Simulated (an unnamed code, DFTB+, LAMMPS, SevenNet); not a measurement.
**Ladder of methods for the elastic constant C44 of α-quartz (SiO2)**

Reference value: 58.3 GPa (measured, 298 K, not corrected to a static lattice, C14's sign depends on the axes; as tabulated in Xie et al. (2023), arXiv:2212.00284).

```json
[
 {"level (code)": "ionic model pedone2006 (rigid ions, LAMMPS)", "value (GPa)": "49.5", "cell (Å³/atom)": "12.68"},
 {"level (code)": "ionic model sierka1997 (shell model, LAMMPS)", "value (GPa)": "37.9", "cell (Å³/atom)": "12.62"},
 {"level (code)": "DFTB Si–O set cp2k-nonscc-sid (DFTB+)", "value (GPa)": "47.6", "cell (Å³/atom)": "12.29"},
 {"level (code)": "SevenNet-0", "value (GPa)": "53.6", "cell (Å³/atom)": "13.37"},
 {"level (code)": "LDA (unnamed code)", "value (GPa)": "53.5", "cell (Å³/atom)": "12.22"},
 {"level (code)": "PBE (unnamed code)", "value (GPa)": "___", "cell (Å³/atom)": "13.38"},
 {"level (code)": "PBEsol (unnamed code)", "value (GPa)": "53.3", "cell (Å³/atom)": "12.84"},
 {"level (code)": "r²SCAN (unnamed code)", "value (GPa)": "___", "cell (Å³/atom)": "12.62"},
 {"level (code)": "HSE06 (unnamed code)", "value (GPa)": "___", "cell (Å³/atom)": "13.07"}
]
```

**Question.** Some entries are withheld; supply them.

**Answer.** 
- PBE (unnamed code), value (GPa): 52.6
- r²SCAN (unnamed code), value (GPa): 59.2
- HSE06 (unnamed code), value (GPa): 55.0

Differences against the reference: ionic model pedone2006 -15.1 %, ionic model sierka1997 -35 %, DFTB Si–O set cp2k-nonscc-sid -18.4 %, SevenNet-0 -8.1 %, LDA -8.2 %, PBE -9.8 %, PBEsol -8.6 %, r²SCAN +1.5 %, HSE06 -5.7 %.

The reference is not for a static lattice or low temperature, so close values are not ranked against it. Off by more than 25 %, or 35 % on the side where a correction would as a rule narrow the miss (bounds picked here): ionic model sierka1997 (-35 %).

The measured value isn't corrected to a static lattice, so vibrations enter the comparison. A static lattice is as a rule stiffer than a warm one, by over a tenth in soft solids.  DFTB Si–O set cp2k-nonscc-sid: this tight-binding set is not self-consistent in the charges. Each level is taken at its own relaxed cell. Cutoffs differ between the levels. The unnamed code's density-functional and Hartree–Fock values are scalar-relativistic unless marked +SOC, with PAW data made under PBE.

Empirical potentials (ionic model pedone2006, ionic model sierka1997) are fitted to chosen data: where that held the value shown, agreement is built in, and what lay outside the fit can be far off. Machine-learned potentials (SevenNet-0) are trained on DFT data: a solid inside that data is no test of them.

Differences are worked out from the printed values.
